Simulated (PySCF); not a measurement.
**CAM-B3LYP/def2-TZVPPD run of NH3 (ammonia)**

What is the energy change on altering one bond length of NH3 (ammonia) at CAM-B3LYP/def2-TZVPPD? Input form: a Python script.

The results are computed with PySCF 2.14.0.

3 further runs of the same task are left out: 3 set aside as unsound or not needed.

**Experimental background.**

NIST CCCBDB quotes, for the gas: dipole moment 1.47 D.

The runs below are set against these values where they give the same quantity.

## 1. The structure to begin with

The species is NH3 (4 atoms), meant as a singlet with charge 0. SMILES: `N`. The shape is that of a PBE0-D4/def2-TZVP optimisation.

Bond lengths: N1–H2 1.013 Å, N1–H3 1.013 Å, N1–H4 1.013 Å. Angles: H2–N1–H3 107.1°, H2–N1–H4 107.1°, H3–N1–H4 107.1°.

## 2. The energy at CAM-B3LYP/def2-TZVPPD

calc.py

```python
from pyscf import gto, dft

mol = gto.M(
    atom='N -0.069910 0.249470 0.110930; H 0.490470 -0.301820 0.749180; H -0.887480 -0.301940 -0.118910; H 0.466920 0.354280 -0.741200',
    max_memory=1860,
    basis='def2-tzvppd',
    verbose=3,
)

mf = dft.RKS(mol)
mf.xc = 'cam-b3lyp'
mf.grids.level = 5
mf.conv_tol = 1e-10
mf.kernel()
if not mf.converged:
    mf = mf.newton().run(mf.mo_coeff, mf.mo_occ)

e_tot = mf.e_tot
print('Final energy', e_tot)
```

Started as:

```bash
OMP_NUM_THREADS=1 python calc.py
```

The program printed:

```text
converged SCF energy = -56.5591675379555
Final energy -56.559167537955545
```

Wall time 6.3 s (1 thread of Arm Neoverse V2, shared host); peak memory 0.41 GiB.

## 3. The distorted shape, same level

calc.py

```python
from pyscf import gto, dft

mol = gto.M(
    atom=[
    ('N', (-0.338349, 0.197060, 0.537033)),
    ('H', (0.222031, -0.354230, 1.175283)),
    ('H', (-1.155919, -0.354350, 0.307193)),
    ('H', (0.466920, 0.354280, -0.741200)),
],
    charge=0,
    basis='def2-tzvppd',
    max_memory=1860,
    verbose=3,
)

mf = dft.RKS(mol)
mf.xc = 'cam-b3lyp'
mf.grids.level = 5
mf.conv_tol = 1e-10
mf.kernel()
if not mf.converged:
    mf = mf.newton().run(mf.mo_coeff, mf.mo_occ)

etot = mf.e_tot
print('Final energy', etot)
```

Started as:

```bash
OMP_NUM_THREADS=1 python calc.py
```

The program printed:

```text
converged SCF energy = -56.473069451398
Final energy -56.473069451397976
```

It took 7.5 s on 1 thread of Arm Neoverse V2, shared host; peak memory 0.41 GiB.

## 4. Summary of results

Level: CAM-B3LYP/def2-TZVPPD.

| quantity | value |
| --- | --- |
| first shape: total energy | -56.55917 Eh |
| first shape: dipole moment | 1.55 D |
| first shape: HOMO energy | -9.22 eV |
| first shape: LUMO energy | 0.90 eV |
| first shape: HOMO–LUMO gap | 10.13 eV |
| distorted shape: total energy | -56.47307 Eh |
| distorted shape: dipole moment | 1.46 D |
| distorted shape: HOMO energy | -9.17 eV |
| distorted shape: LUMO energy | -0.25 eV |
| distorted shape: HOMO–LUMO gap | 8.93 eV |
| energy change with the N1–H4 bond stretched from 1.013 to 1.519 Å | 2.343 eV |

What this shows: With the N1–H4 bond stretched from 1.013 to 1.519 Å the energy rises by 2.34 eV (54 kcal/mol). The first shape isn't relaxed at this level, so the change isn't measured from a minimum. Mulliken charges (first shape) run from -0.34 on N1 to +0.11 on H2; in a basis this large or diffuse they mean little. The measured dipole moment is 1.47 D (NIST CCCBDB); the computed value is 0.08 D (5 %) too high. Mulliken charges (distorted shape) run from -0.39 on N1 to +0.15 on H4; in a basis this large or diffuse they mean little.
